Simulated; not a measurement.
# B2H2 (triplet): trial inputs and their diagnosis at scale of all distances = 0.875

2 inputs are run for B2H2 (triplet) as typed; the log has to tell whether the result can be used and what must change.

The runs use an electronic-structure code, Gaussian basis; the settings change from run to run.

11 further runs of the same task are left out: 2 for a mislabelled method, 5 that didn't finish, 4 set aside as unsound or not needed.

### Step 1. The system

The geometry derives from a PBE0/def2-TZVP stationary point (not a proven minimum). All distances are scaled together.

4 atoms, charge 0, spin multiplicity 3.

Atoms are counted from 1 here; the program's logs count them from 0.

Bond lengths: B1–B2 1.387 Å, B1–H3 1.047 Å, B1–H4 1.047 Å. Angles: B2–B1–H3 118.9°, B2–B1–H4 118.9°, H3–B1–H4 122.2°.

As a file:

```xyz
4
charge 0, multiplicity 3
B     0.0000    0.0000    0.5912
B     0.0000    0.0000   -0.7958
H     0.0000    0.9169    1.0972
H     0.0000   -0.9169    1.0972
```

### Step 2. Attempt 1

Input file in.yaml:

```yaml
crystal:
  periodic: [false, false, false]
  atoms:
    - {symbol: B, position_ang: [0.000000, 0.000000, 0.591174]}
    - {symbol: B, position_ang: [0.000000, 0.000000, -0.795772]}
    - {symbol: H, position_ang: [0.000000, 0.916884, 1.097241]}
    - {symbol: H, position_ang: [0.000000, -0.916884, 1.097241]}
basis:
  gaussian: {orbitals: def2-mTZVP, point_charges: [{charge: -0.50, position_ang: [4.426, -0.130, -0.460]}]}
magnetization: {spin_polarized: false, initial_magnetization: 3}
correlation: {method: mp2, electrons: outside_noble_gas}
output: {forces: true}
```

Started as:

```console
dft run in.yaml --threads 1 --pin off --events-out ev --progress --plain --max-ram 2393MiB
```

Output:

```text
Error: a molecule whose nuclei and cores have a total charge of 12 cannot have a net charge of 0 together with 3 unpaired electrons
```

Wall time 0.03 s (1 thread of Arm Neoverse V2, shared host).

Diagnosis: The run was refused. The number of unpaired electrons doesn't fit the electron count. Fix: make charge and initial_magnetization agree.

### Step 3. Attempt 2

Input file in.yaml:

```yaml
crystal:
  periodic: [false, false, false]
  atoms:
    - {symbol: B, position_ang: [0.000000, 0.000000, 0.591174]}
    - {symbol: B, position_ang: [0.000000, 0.000000, -0.795772]}
    - {symbol: H, position_ang: [0.000000, 0.916884, 1.097241]}
    - {symbol: H, position_ang: [0.000000, -0.916884, 1.097241]}
basis:
  gaussian: {orbitals: 6-31G}
magnetization: {spin_polarized: false, initial_magnetization: 2}
correlation: {active_space: {ras: {orbitals: [3, 2, 15], electrons: 9, max_holes: 2, max_particles: 2}, fixed_orbitals: true}}
scf: {lower_state_search: off}
```

Launched as before.

Output:

```text
Functional definition: HF
  name "HF"
  cite "Fock, Z. Phys. 61, 126 (1930) doi:10.1007/BF01340294"
  parent pbe
  exchange = exact_x
  correlation = 0
these checks for a lower state are left out or cut short: stability, starts, cluster_reference, orbital_swaps, neighbouring_geometries, increment
316 factors; integrals over basis functions are off by at most 1.8e-4 eV
mean field evaluation 1: about -1367.6889 eV, gradient 1.3e1 eV
mean field evaluation 2: about -1367.6933 eV, gradient 1.3e1 eV
mean field evaluation 4: about -1369.0278 eV, gradient 2.0e0 eV
mean field evaluation 8: about -1369.1442 eV, gradient 5.7e-2 eV
mean field -1369.14420605 eV, -50.3151215330 hartree, gradient 1.4e-6 eV, S^2 2.000000; 0 other end points of the search recorded, 0 dependent functions left out
reference -1369.14420605 eV, -50.3151215330 hartree; 7, 5 occupied and 15, 17 virtual orbitals, 316 factors
Error: 9 electrons in 20 orbitals form no window around the highest filled level of the reference
```

Run time: 0.09 s. Hardware: 1 thread of Arm Neoverse V2, shared host.

Diagnosis: The run stopped with an error. The electron count of the restricted space is wrong. Cure: count the correlated electrons again.

### Step 4. How the runs ended

| attempt | level | ended | cause | time |
| --- | --- | --- | --- | --- |
| 1 | MP2 on ROHF/def2-mTZVP | refused | the number of unpaired electrons doesn't fit the electron count | 0.03 s |
| 2 | CISD/6-31G | stopped by an error | the electron count of the restricted space is wrong | 0.09 s |

1 refused, 1 stopped by an error.
